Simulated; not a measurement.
# BH₃Cl (doublet): one geometry, many settings at distance B1–H4 along a hydrogen transfer = 1.415 Å

What do other methods and options give for BH₃Cl (doublet) at this geometry, and how long do they take?

Program: an electronic-structure code, Gaussian basis. Level of theory: the settings change from run to run. These are calculated values, not measurements.

19 further runs of the same task are left out: 9 for a known fault of the program, 1 for a mislabelled method, 5 that didn't finish, 4 set aside as unsound or not needed.

## (1) The geometry

The geometry derives from fragments relaxed apart (PBE0/def2-TZVP) and kept rigid, so it is no stationary point. A hydrogen atom is moved between rigid fragments.

5 atoms, charge 0, spin multiplicity 2.

Atoms are counted from 1 here; the program's logs count them from 0.

Bond lengths: B1–H2 1.193 Å, B1–H3 1.193 Å, B1–H4 1.415 Å, H4–Cl5 1.439 Å. Angles: H2–B1–H3 120.0°, H2–B1–H4 120.0°, H3–B1–H4 120.0°, B1–H4–Cl5 180.0°.

## (2) CCSD on ROHF/cc-pVDZ

Contents of in.yaml:

```yaml
crystal:
  periodic: [false, false, false]
  atoms:
    - {symbol: B, position_ang: [-2.057428, 0.000000, 0.000000]}
    - {symbol: H, position_ang: [-2.654162, 1.033571, 0.000000]}
    - {symbol: H, position_ang: [-2.654162, -1.033571, 0.000000]}
    - {symbol: H, position_ang: [-0.642428, 0.000000, 0.000000]}
    - {symbol: Cl, position_ang: [0.796572, 0.000000, 0.000000]}
basis:
  gaussian: {orbitals: cc-pVDZ}
magnetization: {spin_polarized: false, initial_magnetization: 1}
correlation: {method: ccsd, electrons: outside_noble_gas}
```

Launch:

```sh
dft run in.yaml --threads 1 --pin off --events-out ev --progress --plain --max-ram 2393MiB
```

Output (excerpt; [...] marks lines left out):

```text
Functional definition: HF
  name "HF"
  cite "Fock, Z. Phys. 61, 126 (1930) doi:10.1007/BF01340294"
  parent pbe
[...]
455 factors; integrals over basis functions are off by at most 1.1e-3 eV
[...]
mean field -13219.89281411 eV, -485.8221001533 hartree, gradient 8.8e-6 eV, S^2 0.750000; 3 other end points of the search recorded, 0 dependent functions left out
determinant -13219.89281411 eV, -485.8221001533 hartree, with singles and doubles -13227.15597079 eV, -486.0890162383 hartree
determinant -13217.37275401 eV, -485.7294896527 hartree, with singles and doubles -13224.90915747 eV, -486.0064473717 hartree
determinant -13217.11125916 eV, -485.7198798942 hartree, with singles and doubles -13224.28304519 eV, -485.9834381696 hartree
determinant -13217.07792262 eV, -485.7186547990 hartree, with singles and doubles -13224.24744881 eV, -485.9821300270 hartree
6 core orbitals not correlated: weight in the atoms' cores, before any rotation towards them, 1.000 or more for the frozen orbitals, at most 0.000 for the correlated occupied ones
reference -13219.89281411 eV, -485.8221001533 hartree; 7, 6 occupied and 34, 35 virtual orbitals, 455 factors
second order -6.22606991 eV of doubles, -0.10726820 eV of singles
cycle   1  -7.26316541 eV  change   -8.7e-6 eV  update   4.8e-4
[...]
cycle   6  -7.26318190 eV  change   -1.5e-5 eV  update   3.1e-6
Total energy: -13227.15599601 eV, -486.0890171648 hartree
```

Run time: 2.4 s. Hardware: 1 thread of Arm Neoverse V1, shared host.

From the report: correlation -7.2632 eV; T1 0.017; largest double amplitude 0.04.

## (3) CASSCF(1,2)/def2-SVP

in.yaml: that of step 2 with these lines changed.

```diff
@@ -9,4 +9,7 @@
 basis:
-  gaussian: {orbitals: cc-pVDZ}
+  gaussian: {orbitals: def2-SVP}
 magnetization: {spin_polarized: false, initial_magnetization: 1}
-correlation: {method: ccsd, electrons: outside_noble_gas}
+hamiltonian: {pseudopotentials: {relativity: scalar}}
+correlation: {active_space: {window: {electrons: 1, orbitals: 2}}}
+accuracy: high
+output: {forces: true}
```

Same command.

Output (excerpt; [...] marks lines left out):

```text
Functional definition: HF
  name "HF"
  cite "Fock, Z. Phys. 61, 126 (1930) doi:10.1007/BF01340294"
  parent pbe
[...]
932 factors; integrals over basis functions are off by at most 3.9e-9 eV
[...]
mean field -13249.32137839 eV, -486.9035799433 hartree, gradient 2.4e-8 eV, S^2 0.750000; 0 other end points of the search recorded, 0 dependent functions left out
reference -13249.32137839 eV, -486.9035799433 hartree; 13, 12 occupied and 34, 35 virtual orbitals, 932 factors
state -13249.32137839 eV, -486.9035799433 hartree
[...]
Total energy: -13249.32137839 eV, -486.9035799433 hartree
Relativity: scalar
Atom 0 at    -2.057428     0.000000     0.000000 Å, force    -1.271719    -0.000000     0.000000 eV/Å
Atom 1 at    -2.654162     1.033571     0.000000 Å, force     0.382091     0.191158     0.000000 eV/Å
Atom 2 at    -2.654162    -1.033571     0.000000 Å, force     0.382091    -0.191158    -0.000000 eV/Å
Atom 3 at    -0.642428     0.000000     0.000000 Å, force    -0.420518    -0.000000     0.000000 eV/Å
Atom 4 at     0.796572     0.000000     0.000000 Å, force     0.928055     0.000000     0.000000 eV/Å
Dipole moment:    -0.570451    -0.000000     0.000000 e Å
```

It took 1.2 s on 1 thread of Arm Neoverse V1, shared host.

From the report: 2 determinants; active occupations 1.00, 0.00. With so small a space the active step adds no correlation: the energy is the mean field's.

## (4) MP2 on UHF/cc-pVDZ

Contents of in.yaml:

```yaml
crystal:
  periodic: [false, false, false]
  atoms:
    - {symbol: B, position_ang: [-2.057428, 0.000000, 0.000000]}
    - {symbol: H, position_ang: [-2.654162, 1.033571, 0.000000]}
    - {symbol: H, position_ang: [-2.654162, -1.033571, 0.000000]}
    - {symbol: H, position_ang: [-0.642428, 0.000000, 0.000000]}
    - {symbol: Cl, position_ang: [0.796572, 0.000000, 0.000000]}
basis:
  gaussian: {orbitals: cc-pVDZ}
magnetization: {spin_polarized: true, initial_magnetization: 1}
correlation: {method: mp2, electrons: all}
```

The command is unchanged.

Output:

```text
Functional definition: HF
  name "HF"
  cite "Fock, Z. Phys. 61, 126 (1930) doi:10.1007/BF01340294"
  parent pbe
  exchange = exact_x
  correlation = 0
455 factors; integrals over basis functions are off by at most 1.1e-3 eV
mean field evaluation 1: about -13218.8401 eV, gradient 1.1e1 eV
mean field evaluation 2: about -13218.8629 eV, gradient 1.1e1 eV
mean field evaluation 4: about -13220.0445 eV, gradient 1.7e0 eV
mean field evaluation 8: about -13220.0945 eV, gradient 2.4e-1 eV
mean field evaluation 16: about -13220.0961 eV, gradient 2.1e-6 eV
mean field -13220.09614683 eV, -485.8295724932 hartree, gradient 2.1e-6 eV, S^2 0.773249; 0 other end points of the search recorded, 0 dependent functions left out
reference -13220.09614683 eV, -485.8295724932 hartree; 13, 12 occupied and 34, 35 virtual orbitals, 455 factors
second order -6.28610077 eV of doubles, -0.00000000 eV of singles
Total energy: -13226.38224761 eV, -486.0605824358 hartree
```

Wall time 0.36 s (1 thread of Arm Neoverse V1, shared host).

From the report: ⟨S²⟩ of the determinant 0.773 (pure doublet: 0.75).

## (5) HF/def2-mTZVP

in.yaml: that of step 4 with these lines changed.

```diff
@@ -9,4 +9,5 @@
 basis:
-  gaussian: {orbitals: cc-pVDZ}
+  gaussian: {orbitals: def2-mTZVP}
 magnetization: {spin_polarized: true, initial_magnetization: 1}
-correlation: {method: mp2, electrons: all}
+hamiltonian: {xc: hf}
+output: {forces: true, orbitals: {seedname: orbitals}}
```

Same command.

Output (excerpt; [...] marks lines left out):

```text
Functional definition: HF
  name "HF"
  cite "Fock, Z. Phys. 61, 126 (1930) doi:10.1007/BF01340294"
  parent pbe
[...]
469 factors; integrals over basis functions are off by at most 9.7e-4 eV
[...]
mean field -13220.14916601 eV, -485.8315209119 hartree, gradient 2.3e-5 eV, S^2 0.773874; 0 other end points of the search recorded, 0 dependent functions left out
[...]
reference -13220.14916601 eV, -485.8315209119 hartree; 13, 12 occupied and 37, 38 virtual orbitals, 469 factors
Total energy: -13220.14916601 eV, -485.8315209119 hartree
Atom 0 at    -2.057428     0.000000     0.000000 Å, force    -1.457808     0.000000    -0.000000 eV/Å
Atom 1 at    -2.654162     1.033571     0.000000 Å, force     0.555140    -0.137324     0.000000 eV/Å
Atom 2 at    -2.654162    -1.033571     0.000000 Å, force     0.555140     0.137324     0.000000 eV/Å
Atom 3 at    -0.642428     0.000000     0.000000 Å, force    -1.345523    -0.000000     0.000000 eV/Å
Atom 4 at     0.796572     0.000000     0.000000 Å, force     1.693052    -0.000000    -0.000000 eV/Å
Dipole moment:    -0.571488    -0.000000     0.000000 e Å
```

Run time: 0.42 s. Hardware: 1 thread of Arm Neoverse V1, shared host.

From the report: ⟨S²⟩ of the determinant 0.774 (pure doublet: 0.75).

## (6) NEVPT2(3,8)/6-31G*

in.yaml: that of step 5 with these lines changed.

```diff
@@ -9,5 +9,5 @@
 basis:
-  gaussian: {orbitals: def2-mTZVP}
-magnetization: {spin_polarized: true, initial_magnetization: 1}
-hamiltonian: {xc: hf}
-output: {forces: true, orbitals: {seedname: orbitals}}
+  gaussian: {orbitals: "6-31G*"}
+magnetization: {spin_polarized: false, initial_magnetization: 1}
+correlation: {method: sc_nevpt2, electrons: valence, active_space: {window: {electrons: 3, orbitals: 8}, states: [{multiplicity: 2, weights: [1, 1]}], root: 0}}
+scf: {lower_state_search: light}
```

The command is unchanged.

Output (excerpt; [...] marks lines left out):

```text
Functional definition: HF
  name "HF"
  cite "Fock, Z. Phys. 61, 126 (1930) doi:10.1007/BF01340294"
  parent pbe
[...]
687 factors; integrals over basis functions are off by at most 2.4e-7 eV
[...]
mean field -13219.08740049 eV, -485.7925017489 hartree, gradient 1.9e-6 eV, S^2 0.750000; 0 other end points of the search recorded, 0 dependent functions left out
reference -13219.08740049 eV, -485.7925017489 hartree; 13, 12 occupied and 27, 28 virtual orbitals, 687 factors
state -13219.78308427 eV, -485.8180676562 hartree
state -13217.26030530 eV, -485.7253572388 hartree
state -13219.78308427 eV, -485.8180676562 hartree; corrected -13224.71326912 eV, -485.9992486074 hartree
state -13217.26030530 eV, -485.7253572388 hartree; corrected -13222.27080281 eV, -485.9094896262 hartree
state -13219.58705209 eV, -485.8108636063 hartree
state -13216.77234760 eV, -485.7074251244 hartree
state -13219.58705209 eV, -485.8108636063 hartree; corrected -13224.58136853 eV, -485.9944013503 hartree
state -13216.77234760 eV, -485.7074251244 hartree; corrected -13221.70609631 eV, -485.8887370452 hartree
state -13219.78308427 eV, -485.8180676562 hartree; corrected -13224.71326912 eV, -485.9992486074 hartree
state -13217.26030530 eV, -485.7253572388 hartree; corrected -13222.27080281 eV, -485.9094896262 hartree
state -13219.52495291 eV, -485.8085815037 hartree
state -13216.81076612 eV, -485.7088369789 hartree
state -13219.52495291 eV, -485.8085815037 hartree; corrected -13224.52671576 eV, -485.9923928979 hartree
state -13216.81076612 eV, -485.7088369789 hartree; corrected -13221.70746322 eV, -485.8887872781 hartree
state -13219.78308427 eV, -485.8180676562 hartree; corrected -13224.71326912 eV, -485.9992486074 hartree
state -13217.26030530 eV, -485.7253572388 hartree; corrected -13222.27080281 eV, -485.9094896262 hartree
[...]
Total energy: -13224.71326912 eV, -485.9992486074 hartree
```

It took 9.5 s on 1 thread of Arm Neoverse V1, shared host.

From the report: 110 determinants; active occupations (of the averaged states) 1.95, 0.53, 0.50, 0.02, 0.00, 0.00, 0.00, 0.00.

## (7) BCCD(T) on UHF/cc-pVDZ

Contents of in.yaml:

```yaml
crystal:
  periodic: [false, false, false]
  atoms:
    - {symbol: B, position_ang: [-2.057428, 0.000000, 0.000000]}
    - {symbol: H, position_ang: [-2.654162, 1.033571, 0.000000]}
    - {symbol: H, position_ang: [-2.654162, -1.033571, 0.000000]}
    - {symbol: H, position_ang: [-0.642428, 0.000000, 0.000000]}
    - {symbol: Cl, position_ang: [0.796572, 0.000000, 0.000000]}
basis:
  gaussian: {orbitals: cc-pVDZ}
magnetization: {spin_polarized: true, initial_magnetization: 1}
hamiltonian: {pseudopotentials: {relativity: scalar}}
correlation: {method: bccd_t, electrons: outside_noble_gas}
scf: {omitted_lower_state_checks: [cluster_reference]}
output: {forces: true}
```

Same command.

Output (excerpt; [...] marks lines left out):

```text
Functional definition: HF
  name "HF"
  cite "Fock, Z. Phys. 61, 126 (1930) doi:10.1007/BF01340294"
  parent pbe
[...]
454 factors; integrals over basis functions are off by at most 1.1e-3 eV
[...]
mean field -13254.10137152 eV, -487.0792414506 hartree, gradient 2.0e-6 eV, S^2 0.773396; 0 other end points of the search recorded, 0 dependent functions left out
6 core orbitals not correlated: weight in the atoms' cores, before any rotation towards them, 1.000 or more for the frozen orbitals, at most 0.000 for the correlated occupied ones
reference -13254.10137152 eV, -487.0792414506 hartree; 7, 6 occupied and 34, 35 virtual orbitals, 454 factors
second order -6.07358697 eV of doubles, -0.00000000 eV of singles
cycle   1  -6.81921056 eV  change   -7.5e-1 eV  update   5.9e-2
[...]
cycle  13  -7.06310092 eV  change   -8.4e-7 eV  update   6.4e-7
perturbative correction -0.13722572 eV, -0.0050429520 hartree
[...]
Total energy: -13261.30169815 eV, -487.3438485738 hartree
Relativity: scalar
Atom 0 at    -2.057428     0.000000     0.000000 Å, force    -0.689329    -0.000000     0.000000 eV/Å
Atom 1 at    -2.654162     1.033571     0.000000 Å, force     0.182954     0.459934    -0.000000 eV/Å
Atom 2 at    -2.654162    -1.033571     0.000000 Å, force     0.182954    -0.459934     0.000000 eV/Å
Atom 3 at    -0.642428     0.000000     0.000000 Å, force    -0.870139     0.000000     0.000000 eV/Å
Atom 4 at     0.796572     0.000000     0.000000 Å, force     1.193560     0.000000     0.000000 eV/Å
Dipole moment:    -0.496930     0.000000    -0.000000 e Å
Checks for a lower state left out: cluster_reference
```

Wall time 5.5 s (1 thread of Arm Neoverse V1, shared host).

From the report: ⟨S²⟩ of the determinant 0.773 (pure doublet: 0.75); correlation -7.2003 eV; largest double amplitude 0.04.

## (8) CISD/def2-SVPD

Contents of in.yaml:

```yaml
crystal:
  periodic: [false, false, false]
  atoms:
    - {symbol: B, position_ang: [-2.057428, 0.000000, 0.000000]}
    - {symbol: H, position_ang: [-2.654162, 1.033571, 0.000000]}
    - {symbol: H, position_ang: [-2.654162, -1.033571, 0.000000]}
    - {symbol: H, position_ang: [-0.642428, 0.000000, 0.000000]}
    - {symbol: Cl, position_ang: [0.796572, 0.000000, 0.000000]}
basis:
  gaussian: {orbitals: def2-SVPD}
magnetization: {spin_polarized: false, initial_magnetization: 1}
correlation: {active_space: {ras: {orbitals: [6, 1, 58], electrons: 13, max_holes: 2, max_particles: 2}, fixed_orbitals: true}}
accuracy: high
scf: {lower_state_search: full}
output: {forces: true}
```

The command is unchanged.

Output (excerpt; [...] marks lines left out):

```text
Functional definition: HF
  name "HF"
  cite "Fock, Z. Phys. 61, 126 (1930) doi:10.1007/BF01340294"
  parent pbe
[...]
1334 factors; integrals over basis functions are off by at most 4.1e-9 eV
[...]
mean field -13215.47499765 eV, -485.6597483930 hartree, gradient 3.0e-8 eV, S^2 0.750000; 6 other end points of the search recorded, 0 dependent functions left out
reference -13215.47499765 eV, -485.6597483930 hartree; 13, 12 occupied and 58, 59 virtual orbitals, 1334 factors
state -13222.55025904 eV, -485.9197594532 hartree
[...]
Total energy: -13222.55025904 eV, -485.9197594532 hartree
Atom 0 at    -2.057428     0.000000     0.000000 Å, force    -0.960997    -0.000000    -0.000000 eV/Å
Atom 1 at    -2.654162     1.033571     0.000000 Å, force     0.338851     0.254745     0.000000 eV/Å
Atom 2 at    -2.654162    -1.033571     0.000000 Å, force     0.338851    -0.254745     0.000000 eV/Å
Atom 3 at    -0.642428     0.000000     0.000000 Å, force    -0.830306    -0.000000     0.000000 eV/Å
Atom 4 at     0.796572     0.000000     0.000000 Å, force     1.113601    -0.000000     0.000000 eV/Å
Dipole moment:    -0.549719     0.000000     0.000000 e Å
```

Run time: 25 s. Hardware: 1 thread of Arm Neoverse V1, shared host; peak memory 0.72 GiB.

From the report: 83,996 determinants.

## (9) The runs in one table

Where basis and cores are those of an earlier UCCSDT(Q)/cc-pVDZ run (-13227.3251 eV), and the state is the same kind, the miss against it is given.

| level | correlated | functions | energy (eV) | from UCCSDT(Q) (meV) | time |
| --- | --- | --- | --- | --- | --- |
| CCSD on ROHF/cc-pVDZ | outside noble gas | 47 | -13227.1560 | 169.2 | 2.4 s |
| CASSCF(1,2)/def2-SVP (relativity set) |  | 47 | -13249.3214 |  | 1.2 s |
| MP2 on UHF/cc-pVDZ | all | 47 | -13226.3822 |  | 0.36 s |
| HF/def2-mTZVP |  | 50 | -13220.1492 |  | 0.42 s |
| NEVPT2(3,8)/6-31G* (lowest root of an average) | valence | 40 | -13224.7133 |  | 9.5 s |
| BCCD(T) on UHF/cc-pVDZ (relativity set) | outside noble gas | 47 | -13261.3017 |  | 5.5 s |
| CISD/def2-SVPD | outside noble gas | 71 | -13222.5503 |  | 25 s |

## (10) Results

| quantity | value |
| --- | --- |
| runs | 7 |
| quickest | MP2 on UHF/cc-pVDZ, 0.36 s |
| slowest | CISD/def2-SVPD, 25 s |

**Reading.** Total energies in different bases, with other cores or another treatment of relativity can't be set against each other. CISD/def2-SVPD took 68 times as long as MP2 on UHF/cc-pVDZ; the jobs differ in more than the method.
